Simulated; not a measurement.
1T (CdI2-type) PtSe₂, c axis length

Reference value: 5.074 Å (measured, temperature not stated, zero-point anharmonic expansion removed (computed with revB86b-DF2); no thermal correction; as tabulated in Björkman (2014), arXiv:1406.2436).

Task: Put these levels in order of the c axis length that they give for 1T (CdI2-type) PtSe₂, smallest first: LDA, PBE0, PBEsol+SOC.

Result: LDA (4.762 Å), PBEsol+SOC (4.882 Å), PBE0 (6.608 Å)

Differences against the reference: LDA -6.15 %, PBEsol+SOC -3.78 %, PBE0 +30 %.

Zero-point expansion has been taken out of the measured value, but thermal expansion hasn't, so some of it may remain in the comparison.  Density-functional levels without +SOC have no spin–orbit coupling. PBEsol+SOC, PBE0, LDA: the cell comes from a level without a dispersion term, which matters for the spacing of layers, chains or molecules. Cutoffs and k meshes differ between the levels. The program's density-functional and Hartree–Fock values are scalar-relativistic unless marked +SOC, with PAW data made under PBE.

Differences are worked out from the printed values.
